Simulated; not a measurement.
# AlCF (singlet): PBE, r2SCAN, PBE0, B3LYP, wB97M-V, B2PLYP, RPA-PBE over vertical spin and charge gaps, cc-pVTZ

How well do these functionals follow the top wave-function level for AlCF (singlet) over vertical spin and charge gaps?

The runs use an electronic-structure code, Gaussian basis; cc-pVTZ, all electrons in the functionals, frozen cores in the correlation of double hybrids and RPA.

Plan: PBE, r2SCAN, PBE0, B3LYP, wB97M-V, B2PLYP, RPA-PBE, at charge 0, singlet; charge 1, doublet.

5 further runs of the same task are left out: 2 for a known fault of the program, 3 set aside as unsound or not needed.

### 1 What is computed

The geometry is a PBE0/def2-TZVP stationary point (not a proven minimum).

3 atoms, charge 0, spin multiplicity 1.

Atoms are counted from 1 here; the program's logs count them from 0.

Bond lengths: C1–Al2 1.936 Å, Al2–F3 1.644 Å. Angles: C1–Al2–F3 180.0°.

No dispersion term is added; wB97M-V holds VV10 nonlocal correlation. B3LYP takes the VWN-RPA correlation.

The geometry shown and the zero of energy belong to the point charge 0, singlet. The yardstick, UCCSD(T), and other wave-function levels (R restricted, U unrestricted, valence and pair active spaces) come from earlier runs.

### 2 PBE, charge 0, singlet

File in.yaml:

```yaml
crystal:
  periodic: [false, false, false]
  atoms:
    - {symbol: C, position_ang: [0.000000, 0.000000, 1.838500]}
    - {symbol: Al, position_ang: [0.000000, 0.000000, -0.097400]}
    - {symbol: F, position_ang: [0.000000, 0.000000, -1.741100]}
basis:
  gaussian: {orbitals: cc-pVTZ}
magnetization: {spin_polarized: true, initial_magnetization: 0}
hamiltonian: {xc: {name: PBE}}
output: {orbitals: {seedname: orbitals}}
```

On the command line:

```
$ dft run in.yaml --threads 1 --pin off --events-out ev --progress --plain --max-ram 3968MiB --backend cpu
```

Standard output:

```text
Functional definition: PBE
  name "PBE"
  cite "Perdew, Burke & Ernzerhof, Phys. Rev. Lett. 77, 3865 (1996) doi:10.1103/PhysRevLett.77.3865"
  parent pbe
  parameter kappa = 0.804
  parameter beta = 0.06672455060314922
  exchange = pbe_x(kappa = kappa, mu = beta*pi^2/3)
  correlation = pbe_c(beta = beta)
583 factors; their error is unknown
mean field evaluation 1: about -10331.0133 eV, gradient 4.1e1 eV
mean field evaluation 2: about -10285.0637 eV, gradient 8.2e1 eV
mean field evaluation 4: about -10331.9716 eV, gradient 3.3e1 eV
mean field evaluation 8: about -10339.5860 eV, gradient 4.0e0 eV
mean field evaluation 16: about -10339.6693 eV, gradient 8.8e-4 eV
mean field evaluation 32: about -10340.7195 eV, gradient 2.5e-5 eV
mean field evaluation 64: about -10340.7209 eV, gradient 1.5e-1 eV
mean field evaluation 96: about -10340.7195 eV, gradient 1.2e-4 eV
mean field -10340.71947691 eV, -380.0144315851 hartree, gradient 2.3e-5 eV, S^2 1.005722; 11 other end points of the search recorded, 0 dependent functions left out
reference -10340.71951276 eV, -380.0144329023 hartree; 14, 14 occupied and 80, 80 virtual orbitals, 583 factors
Total energy: -10340.71951276 eV, -380.0144329023 hartree
```

Wall time 9 s (1 thread of AMD EPYC 7R13, shared host).

From the report: ⟨S²⟩ of the determinant 1.006 (pure singlet: 0.00). The determinant is far from a pure spin state, so its energy mixes those of several spin states (harmless only where they are near-degenerate, as at dissociation).

### 3 PBE, charge 1, doublet

Edit in.yaml of step 2 so:

```diff
@@ -8,3 +8,4 @@
   gaussian: {orbitals: cc-pVTZ}
-magnetization: {spin_polarized: true, initial_magnetization: 0}
+total_charge: 1
+magnetization: {spin_polarized: true, initial_magnetization: 1}
 hamiltonian: {xc: {name: PBE}}
```

On the command line:

```
$ dft run in.yaml --threads 2 --pin off --events-out ev --progress --plain --max-ram 23808MiB --backend cuda --devices 0, --max-vram 18GiB
```

Standard output:

```text
Functional definition: PBE
  name "PBE"
  cite "Perdew, Burke & Ernzerhof, Phys. Rev. Lett. 77, 3865 (1996) doi:10.1103/PhysRevLett.77.3865"
  parent pbe
  parameter kappa = 0.804
  parameter beta = 0.06672455060314922
  exchange = pbe_x(kappa = kappa, mu = beta*pi^2/3)
  correlation = pbe_c(beta = beta)
583 factors; their error is unknown
mean field evaluation 1: about -10316.1491 eV, gradient 7.3e1 eV
mean field evaluation 2: about -10069.3306 eV, gradient 1.8e2 eV
mean field evaluation 4: about -10245.6260 eV, gradient 9.5e1 eV
mean field evaluation 8: about -10331.4691 eV, gradient 4.7e-2 eV
mean field evaluation 16: about -10331.6823 eV, gradient 2.7e-1 eV
mean field evaluation 32: about -10331.4691 eV, gradient 6.9e-3 eV
mean field evaluation 64: about -10331.4691 eV, gradient 2.8e-4 eV
mean field evaluation 96: about -10331.6556 eV, gradient 2.0e0 eV
mean field -10331.68512803 eV, -379.6824253874 hartree, gradient 2.0e-5 eV, S^2 1.357450; 10 other end points of the search recorded, 0 dependent functions left out
reference -10331.68516647 eV, -379.6824267999 hartree; 14, 13 occupied and 80, 81 virtual orbitals, 583 factors
Total energy: -10331.68516647 eV, -379.6824267999 hartree
```

It took 2.6 s on 1 × H100 (card shared with other runs) with 2 threads of AMD EPYC 7R13, shared host; peak host memory 0.78 GiB.

From the report: ⟨S²⟩ of the determinant 1.357 (pure doublet: 0.75). The determinant is far from a pure spin state, so its energy mixes those of several spin states (harmless only where they are near-degenerate, as at dissociation).

From charge 0, singlet: +208.3 kcal/mol.

### 4 r2SCAN, charge 0, singlet

Edit in.yaml of step 3 so:

```diff
@@ -8,5 +8,3 @@
   gaussian: {orbitals: cc-pVTZ}
-total_charge: 1
-magnetization: {spin_polarized: true, initial_magnetization: 1}
-hamiltonian: {xc: {name: PBE}}
-output: {orbitals: {seedname: orbitals}}
+magnetization: {spin_polarized: true, initial_magnetization: 0}
+hamiltonian: {xc: {name: r2SCAN}}
```

On the command line:

```
$ dft run in.yaml --threads 1 --pin off --events-out ev --progress --plain --max-ram 3968MiB --backend cpu
```

Standard output:

```text
Functional definition: r2SCAN
  name "r2SCAN"
  cite "Furness, Kaplan, Ning, Perdew & Sun, J. Phys. Chem. Lett. 11, 8208 (2020) doi:10.1021/acs.jpclett.0c02405"
  cite "Furness, Kaplan, Ning, Perdew & Sun, J. Phys. Chem. Lett. 11, 9248 (2020) doi:10.1021/acs.jpclett.0c03077"
  parent r2scan
  parameter k0 = 0.174
  parameter k1 = 0.065
  parameter a1 = 4.9479
  exchange = r2scan_x(k0 = k0, k1 = k1, a1 = a1)
  correlation = r2scan_c
583 factors; their error is unknown
mean field evaluation 1: about -10337.7100 eV, gradient 3.7e1 eV
mean field evaluation 2: about -10302.7584 eV, gradient 7.1e1 eV
mean field evaluation 4: about -10341.3461 eV, gradient 2.2e1 eV
mean field evaluation 8: about -10344.7655 eV, gradient 3.3e0 eV
mean field evaluation 16: about -10345.9517 eV, gradient 1.1e-1 eV
mean field evaluation 32: about -10345.9518 eV, gradient 2.9e-2 eV
mean field evaluation 64: about -10344.7709 eV, gradient 5.4e0 eV
mean field -10345.95186739 eV, -380.2067183884 hartree, gradient 2.4e-5 eV, S^2 1.011719; 5 other end points of the search recorded, 0 dependent functions left out
reference -10345.95188287 eV, -380.2067189576 hartree; 14, 14 occupied and 80, 80 virtual orbitals, 583 factors
Total energy: -10345.95188287 eV, -380.2067189576 hartree
```

Run time: 12 s. Hardware: 1 thread of AMD EPYC 7R13, shared host.

From the report: ⟨S²⟩ of the determinant 1.012 (pure singlet: 0.00). The determinant is far from a pure spin state, so its energy mixes those of several spin states (harmless only where they are near-degenerate, as at dissociation).

### 5 r2SCAN, charge 1, doublet

Edit in.yaml of step 4 so:

```diff
@@ -8,3 +8,4 @@
   gaussian: {orbitals: cc-pVTZ}
-magnetization: {spin_polarized: true, initial_magnetization: 0}
+total_charge: 1
+magnetization: {spin_polarized: true, initial_magnetization: 1}
 hamiltonian: {xc: {name: r2SCAN}}
```

On the command line:

```
$ dft run in.yaml --threads 2 --pin off --events-out ev --progress --plain --max-ram 23808MiB --backend cuda --devices 0, --max-vram 18GiB
```

Standard output:

```text
Functional definition: r2SCAN
  name "r2SCAN"
  cite "Furness, Kaplan, Ning, Perdew & Sun, J. Phys. Chem. Lett. 11, 8208 (2020) doi:10.1021/acs.jpclett.0c02405"
  cite "Furness, Kaplan, Ning, Perdew & Sun, J. Phys. Chem. Lett. 11, 9248 (2020) doi:10.1021/acs.jpclett.0c03077"
  parent r2scan
  parameter k0 = 0.174
  parameter k1 = 0.065
  parameter a1 = 4.9479
  exchange = r2scan_x(k0 = k0, k1 = k1, a1 = a1)
  correlation = r2scan_c
583 factors; their error is unknown
mean field evaluation 1: about -10323.5363 eV, gradient 6.8e1 eV
mean field evaluation 2: about -10090.5267 eV, gradient 1.8e2 eV
mean field evaluation 4: about -10255.9285 eV, gradient 9.4e1 eV
mean field evaluation 8: about -10336.6120 eV, gradient 6.1e0 eV
mean field evaluation 16: about -10333.4001 eV, gradient 3.0e1 eV
mean field evaluation 32: about -10336.5787 eV, gradient 1.6e-3 eV
mean field evaluation 64: about -10335.9093 eV, gradient 7.1e0 eV
mean field evaluation 96: about -10336.8294 eV, gradient 1.2e0 eV
mean field -10337.04871454 eV, -379.8795335562 hartree, gradient 7.0e-5 eV, S^2 1.507537; 11 other end points of the search recorded, 0 dependent functions left out
reference -10337.04872938 eV, -379.8795341016 hartree; 14, 13 occupied and 80, 81 virtual orbitals, 583 factors
Total energy: -10337.04872938 eV, -379.8795341016 hartree
```

Run time: 3.7 s. Hardware: 1 × H100 (card shared with other runs) with 2 threads of AMD EPYC 7R13, shared host; peak host memory 0.8 GiB.

From the report: ⟨S²⟩ of the determinant 1.508 (pure doublet: 0.75). The determinant is far from a pure spin state, so its energy mixes those of several spin states (harmless only where they are near-degenerate, as at dissociation).

From charge 0, singlet: +205.3 kcal/mol.

### 6 PBE0, charge 0, singlet

Edit in.yaml of step 5 so:

```diff
@@ -8,4 +8,4 @@
   gaussian: {orbitals: cc-pVTZ}
-total_charge: 1
-magnetization: {spin_polarized: true, initial_magnetization: 1}
-hamiltonian: {xc: {name: r2SCAN}}
+magnetization: {spin_polarized: true, initial_magnetization: 0}
+hamiltonian: {xc: {name: PBE0}}
+output: {orbitals: {seedname: orbitals}}
```

On the command line:

```
$ dft run in.yaml --threads 1 --pin off --events-out ev --progress --plain --max-ram 3968MiB --backend cpu
```

Standard output:

```text
Functional definition: PBE0
  name "PBE0"
  cite "Adamo & Barone, J. Chem. Phys. 110, 6158 (1999) doi:10.1063/1.478522"
  cite "Perdew, Burke & Ernzerhof, Phys. Rev. Lett. 77, 3865 (1996) doi:10.1103/PhysRevLett.77.3865"
  parent pbe
  parameter a = 0.25
  parameter kappa = 0.804
  parameter beta = 0.06672455060314922
  exchange = (1 - a)*pbe_x(kappa = kappa, mu = beta*pi^2/3) + a*exact_x
  correlation = pbe_c(beta = beta)
604 factors; their error is unknown
mean field evaluation 1: about -10335.2734 eV, gradient 3.3e1 eV
mean field evaluation 2: about -10319.7851 eV, gradient 5.8e1 eV
mean field evaluation 4: about -10340.0053 eV, gradient 4.0e0 eV
mean field evaluation 8: about -10340.0873 eV, gradient 6.7e-2 eV
mean field evaluation 16: about -10340.2720 eV, gradient 1.2e0 eV
mean field evaluation 32: about -10328.8030 eV, gradient 5.3e1 eV
mean field evaluation 64: about -10341.1849 eV, gradient 1.4e-5 eV
mean field -10341.18486901 eV, -380.0315344293 hartree, gradient 2.4e-5 eV, S^2 1.006971; 7 other end points of the search recorded, 0 dependent functions left out
reference -10341.18489685 eV, -380.0315354525 hartree; 14, 14 occupied and 80, 80 virtual orbitals, 604 factors
Total energy: -10341.18489685 eV, -380.0315354525 hartree
```

Run time: 7.5 s. Hardware: 1 thread of AMD EPYC 7R13, shared host.

From the report: ⟨S²⟩ of the determinant 1.007 (pure singlet: 0.00). The determinant is far from a pure spin state, so its energy mixes those of several spin states (harmless only where they are near-degenerate, as at dissociation).

### 7 PBE0, charge 1, doublet

Edit in.yaml of step 6 so:

```diff
@@ -8,3 +8,4 @@
   gaussian: {orbitals: cc-pVTZ}
-magnetization: {spin_polarized: true, initial_magnetization: 0}
+total_charge: 1
+magnetization: {spin_polarized: true, initial_magnetization: 1}
 hamiltonian: {xc: {name: PBE0}}
```

On the command line:

```
$ dft run in.yaml --threads 2 --pin off --events-out ev --progress --plain --max-ram 23808MiB --backend cuda --devices 0, --max-vram 18GiB
```

Standard output:

```text
Functional definition: PBE0
  name "PBE0"
  cite "Adamo & Barone, J. Chem. Phys. 110, 6158 (1999) doi:10.1063/1.478522"
  cite "Perdew, Burke & Ernzerhof, Phys. Rev. Lett. 77, 3865 (1996) doi:10.1103/PhysRevLett.77.3865"
  parent pbe
  parameter a = 0.25
  parameter kappa = 0.804
  parameter beta = 0.06672455060314922
  exchange = (1 - a)*pbe_x(kappa = kappa, mu = beta*pi^2/3) + a*exact_x
  correlation = pbe_c(beta = beta)
604 factors; their error is unknown
mean field evaluation 1: about -10320.8737 eV, gradient 6.3e1 eV
mean field evaluation 2: about -10131.2156 eV, gradient 1.8e2 eV
mean field evaluation 4: about -10329.0382 eV, gradient 2.1e1 eV
mean field evaluation 8: about -10332.0308 eV, gradient 1.8e-2 eV
mean field evaluation 16: about -10332.0476 eV, gradient 1.3e-4 eV
mean field evaluation 32: about -10331.8403 eV, gradient 4.4e0 eV
mean field -10332.30633125 eV, -379.7052541846 hartree, gradient 1.4e-5 eV, S^2 1.390310; 6 other end points of the search recorded, 0 dependent functions left out
reference -10332.30635977 eV, -379.7052552326 hartree; 14, 13 occupied and 80, 81 virtual orbitals, 604 factors
Total energy: -10332.30635977 eV, -379.7052552326 hartree
```

It took 2.8 s on 1 × H100 (card shared with other runs) with 2 threads of AMD EPYC 7R13, shared host; peak host memory 0.79 GiB.

From the report: ⟨S²⟩ of the determinant 1.390 (pure doublet: 0.75). The determinant is far from a pure spin state, so its energy mixes those of several spin states (harmless only where they are near-degenerate, as at dissociation).

From charge 0, singlet: +204.7 kcal/mol.

The fields below are evaluated on a grid from the run's orbitals.

Frontier orbitals at PBE0/cc-pVTZ (alpha spin), with the share of their density that lies nearest to each atom:

| orbital | energy (eV) | lies on |
| --- | --- | --- |
| HOMO | -14.85 | C1 90 %; Al2 9 % |
| LUMO | -11.01 | C1 75 %; Al2 22 % |

ELF in a plane through or near 3 of the atoms.

Ten even steps from ' ' (0.00) to '@' (0.92):
```
                                                        
                                                        
                                                        
                            ::::..                      
              ........    ..----::      ......          
            ::::------::....==++==::..::--==--::        
          ..==++****++--..  ::++##++--==**####++::      
          ::**%%%%%%##--      --##%%**++%%@@%%##==..    
        ..--%%@@%%%%%%::--%%++::**@@++::++@@@@%%**::    
        ..==%%@@::==%%..++%%%%::**@@====--@@@@@@##--    
        ..==%%%%..--%%..++##%%::**@@==**--@@@@@@##--    
        ..--%%@@%%%%%%::--%%++..**@@==..**@@@@@@**::    
          ::**%%%%%%##--  ....--##%%****%%@@@@%%++..    
          ..==++****++--..  ::++**++==++##%%%%**--      
            ::::------::..  --==--::..--==++++--..      
              ........      ::::..      ..::..          
                            ....          ..            
                                                        
                                                        
                                                        
```
The map spans 8.9 Å across and 5.2 Å up, centred on the molecule. Atoms in the plane (x, y in Å): C1 (1.8, 0.0), Al2 (-0.1, 0.0), F3 (-1.7, 0.0).

log10 of the density (e/Å³) in the same plane.

Values, 10 rows by 14 columns:
```
-4.0 -4.0 -4.0 -4.0 -4.0 -3.7 -3.5 -3.3 -3.4 -3.5 -3.7 -4.0 -4.0 -4.0
-4.0 -4.0 -4.0 -3.1 -2.7 -2.6 -2.5 -2.4 -2.4 -2.6 -2.6 -2.9 -3.5 -4.0
-4.0 -4.0 -3.2 -2.2 -1.8 -1.7 -1.8 -1.7 -1.7 -1.8 -1.8 -2.2 -2.8 -3.8
-4.0 -3.6 -2.3 -1.1 -0.6 -0.8 -1.0 -1.0 -0.9 -0.7 -0.7 -1.3 -2.2 -3.3
-4.0 -3.1 -1.8 -0.1  0.8  0.0  0.3  0.5 -0.3  0.1  0.2 -0.7 -1.8 -3.0
-4.0 -3.0 -1.7  0.1  1.3  0.2  0.9  1.2 -0.2  0.6  0.8 -0.6 -1.7 -2.9
-4.0 -3.3 -2.0 -0.5  0.1 -0.3 -0.5 -0.4 -0.5 -0.3 -0.2 -0.9 -1.9 -3.1
-4.0 -4.0 -2.7 -1.6 -1.2 -1.2 -1.4 -1.4 -1.3 -1.2 -1.2 -1.7 -2.4 -3.5
-4.0 -4.0 -3.5 -2.5 -2.1 -2.0 -2.1 -2.0 -2.0 -2.0 -2.0 -2.4 -3.0 -4.0
-4.0 -4.0 -4.0 -3.8 -3.4 -3.2 -3.1 -2.9 -3.0 -3.0 -3.1 -3.4 -3.9 -4.0
```
The map spans 8.9 Å across and 5.2 Å up, centred on the molecule. Atoms in the plane (x, y in Å): C1 (1.8, 0.0), Al2 (-0.1, 0.0), F3 (-1.7, 0.0).

On the surface of density 0.002 e/bohr³ the electrostatic potential runs from 3.42 V near F3 to 10.80 V near Al2.

The spin density lies nearest to C1 85 %; Al2 14 %.

### 8 B3LYP, charge 0, singlet

Edit in.yaml of step 7 so:

```diff
@@ -8,5 +8,3 @@
   gaussian: {orbitals: cc-pVTZ}
-total_charge: 1
-magnetization: {spin_polarized: true, initial_magnetization: 1}
-hamiltonian: {xc: {name: PBE0}}
-output: {orbitals: {seedname: orbitals}}
+magnetization: {spin_polarized: true, initial_magnetization: 0}
+hamiltonian: {xc: {name: B3LYP}}
```

On the command line:

```
$ dft run in.yaml --threads 1 --pin off --events-out ev --progress --plain --max-ram 3968MiB --backend cpu
```

Standard output:

```text
Functional definition: B3LYP
  name "B3LYP"
  cite "Stephens, Devlin, Chabalowski & Frisch, J. Phys. Chem. 98, 11623 (1994) doi:10.1021/j100096a001"
  cite "Becke, Phys. Rev. A 38, 3098 (1988) doi:10.1103/PhysRevA.38.3098"
  cite "Lee, Yang & Parr, Phys. Rev. B 37, 785 (1988) doi:10.1103/PhysRevB.37.785"
  cite "Vosko, Wilk & Nusair, Can. J. Phys. 58, 1200 (1980) doi:10.1139/p80-159"
  parameter a0 = 0.2
  parameter ax = 0.72
  parameter ac = 0.81
  exchange = (1 - a0 - ax)*slater_x + ax*b88_x + a0*exact_x
  correlation = (1 - ac)*vwn_rpa_c + ac*lyp_c
595 factors; their error is unknown
mean field evaluation 1: about -10341.8653 eV, gradient 3.7e1 eV
mean field evaluation 2: about -10316.6749 eV, gradient 6.8e1 eV
mean field evaluation 4: about -10347.7273 eV, gradient 7.0e0 eV
mean field evaluation 8: about -10347.9521 eV, gradient 1.1e-1 eV
mean field evaluation 16: about -10348.1154 eV, gradient 1.0e0 eV
mean field evaluation 32: about -10348.6511 eV, gradient 3.9e0 eV
mean field evaluation 64: about -10348.6883 eV, gradient 4.9e0 eV
mean field -10348.91041586 eV, -380.3154430393 hartree, gradient 2.4e-5 eV, S^2 1.004932; 7 other end points of the search recorded, 0 dependent functions left out
reference -10348.91061655 eV, -380.3154504145 hartree; 14, 14 occupied and 80, 80 virtual orbitals, 595 factors
Total energy: -10348.91061655 eV, -380.3154504145 hartree
```

Wall time 9.5 s (1 thread of AMD EPYC 7R13, shared host).

From the report: ⟨S²⟩ of the determinant 1.005 (pure singlet: 0.00). The determinant is far from a pure spin state, so its energy mixes those of several spin states (harmless only where they are near-degenerate, as at dissociation).

### 9 B3LYP, charge 1, doublet

Edit in.yaml of step 8 so:

```diff
@@ -8,3 +8,4 @@
   gaussian: {orbitals: cc-pVTZ}
-magnetization: {spin_polarized: true, initial_magnetization: 0}
+total_charge: 1
+magnetization: {spin_polarized: true, initial_magnetization: 1}
 hamiltonian: {xc: {name: B3LYP}}
```

On the command line:

```
$ dft run in.yaml --threads 2 --pin off --events-out ev --progress --plain --max-ram 23808MiB --backend cuda --devices 0, --max-vram 18GiB
```

Standard output:

```text
Functional definition: B3LYP
  name "B3LYP"
  cite "Stephens, Devlin, Chabalowski & Frisch, J. Phys. Chem. 98, 11623 (1994) doi:10.1021/j100096a001"
  cite "Becke, Phys. Rev. A 38, 3098 (1988) doi:10.1103/PhysRevA.38.3098"
  cite "Lee, Yang & Parr, Phys. Rev. B 37, 785 (1988) doi:10.1103/PhysRevB.37.785"
  cite "Vosko, Wilk & Nusair, Can. J. Phys. 58, 1200 (1980) doi:10.1139/p80-159"
  parameter a0 = 0.2
  parameter ax = 0.72
  parameter ac = 0.81
  exchange = (1 - a0 - ax)*slater_x + ax*b88_x + a0*exact_x
  correlation = (1 - ac)*vwn_rpa_c + ac*lyp_c
595 factors; their error is unknown
mean field evaluation 1: about -10327.3373 eV, gradient 6.7e1 eV
mean field evaluation 2: about -10124.3477 eV, gradient 1.8e2 eV
mean field evaluation 4: about -10331.2049 eV, gradient 3.8e1 eV
mean field evaluation 8: about -10339.7872 eV, gradient 3.0e-2 eV
mean field evaluation 16: about -10339.7970 eV, gradient 3.0e-5 eV
mean field evaluation 32: about -10339.3677 eV, gradient 7.1e0 eV
mean field -10339.94908642 eV, -379.9861202566 hartree, gradient 1.9e-5 eV, S^2 1.288364; 6 other end points of the search recorded, 0 dependent functions left out
reference -10339.94929663 eV, -379.9861279819 hartree; 14, 13 occupied and 80, 81 virtual orbitals, 595 factors
Total energy: -10339.94929663 eV, -379.9861279819 hartree
```

Run time: 2.3 s. Hardware: 1 × H100 (card shared with other runs) with 2 threads of AMD EPYC 7R13, shared host; peak host memory 0.79 GiB.

From the report: ⟨S²⟩ of the determinant 1.288 (pure doublet: 0.75). The determinant is far from a pure spin state, so its energy mixes those of several spin states (harmless only where they are near-degenerate, as at dissociation).

From charge 0, singlet: +206.7 kcal/mol.

[end of part 1 of 2]
